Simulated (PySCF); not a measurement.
# C3H7F: NMR shifts

Aim: predict the NMR shifts of C3H7F (`CC(C)F`).

The runs use PySCF 2.14.0, with density-fitted response routines of our own; the level of theory stands in each step. All values are computed, except where a source is named. Atoms count from 0, in the outputs and in this text.

**1. The molecule as given**

11 atoms, charge 0, multiplicity 1; geometry from: GFN2-xTB.

Bonds of the start (Å): C0–C1 1.52, C1–C2 1.52, C1–F3 1.39, C0–H4 1.09, C0–H5 1.09, C0–H6 1.09, C1–H7 1.10, C2–H8 1.09, C2–H9 1.09, C2–H10 1.09.

**2. Nuclear shieldings: PBE0/pcSseg-1**

The job: settings as JSON, then the geometry in Å.

```
{"job": {"kind": "nmr", "xc": "PBE0", "basis": "pcSseg-1"}, "charge": 0, "multiplicity": 1}
C     -1.190176    -0.451066     0.213106
C     -0.117036     0.535288    -0.219645
C      1.287184    -0.035954    -0.103395
F     -0.202731     1.662340     0.584814
H     -1.013428    -0.763292     1.239488
H     -1.169420    -1.324039    -0.432396
H     -2.172416     0.010879     0.154042
H     -0.306613     0.894599    -1.240147
H      1.479341    -0.344102     0.921578
H      1.387992    -0.895585    -0.759184
H      2.022728     0.713602    -0.384224
```

Method: GIAO PBE0/pcSseg-1 NMR shielding, non-relativistic, gas phase.

The run is started by

```
$ OMP_NUM_THREADS=1 python probes_run.py task.json out
```

This one command runs all jobs of the session in turn.

Predict these results of the whole session: 13C shifts against TMS (PBE0/pcSseg-1, means over atoms taken as alike); 1H shifts against TMS (PBE0/pcSseg-1, means over atoms taken as alike); 19F shifts against CFCl3 (PBE0/pcSseg-1).

The runs gave:

| quantity | value |
| --- | --- |
| 13C shifts against TMS (PBE0/pcSseg-1, means over atoms taken as alike) | 89.7, 25.2 ppm |
| 1H shifts against TMS (PBE0/pcSseg-1, means over atoms taken as alike) | 4.95, 1.32 ppm |
| 19F shifts against CFCl3 (PBE0/pcSseg-1) | -200.7 ppm |
| measured, and computed on the same scale | C1 δ 87.3, 89.7; C0 δ 22.6, 25.2; H7 δ 4.84, 4.95; H4 δ 1.34, 1.32; F3 δ -165.2, -200.7 ppm |

**Reading.** C1 (sp3 CH bonded to F) lies farthest downfield among carbon, at 89.7 ppm; deshielded by the electronegative neighbour. H7 (hydrogen on an sp3 CH bonded to F) lies farthest downfield among hydrogen, at 4.95 ppm; its carbon carries F, an electronegative neighbour. At PBE0/pcSseg-1: Shielding is most anisotropic at C1 (span 96 ppm, paramagnetic term -144 ppm). 2 measured 13C shifts can be compared: mean absolute error 2.5 ppm, mean signed error +2.5 ppm. Against the measured 1H shifts the unscaled results are off by 0.07 ppm on average (signed mean +0.05, 2 signals). The one measured 19F shift is missed by -35.5 ppm (computed less measured, unscaled). Vibration, temperature and solvent are missing from the calculation, and it holds one conformer, so part of the miss against the measured shifts is not the functional's.

**Sources of the measured values.**

From Pretsch, Buehlmann, Badertscher, Structure Determination of Organic Compounds, 4th ed. (2009), for a solution: 13C shift of C1 against TMS 87.3 ppm; 13C shift of C0, C2 against TMS 22.6 ppm; 1H shift of H7 against TMS 4.84 ppm; 1H shift of H4, H5, H6, H8, H9, H10 against TMS 1.34 ppm.

G. Saielli, R. Bini, A. Bagno, Computational 19F NMR. 2. Organic compounds, RSC Adv. 2014, ESI (exp. from Berger-Braun-Kalinowski 1994 and Everett 1995) reports: 19F shift of F3 against CFCl3 (phase not stated) -165.2 ppm.

The PBE0/pcSseg-1 NMR shielding run behind this (11 atoms in its input) took 7.3 s on one thread of Intel Xeon at 2.3 GHz, with a peak memory of 0.5 GiB. The host was shared, so the time is rough.
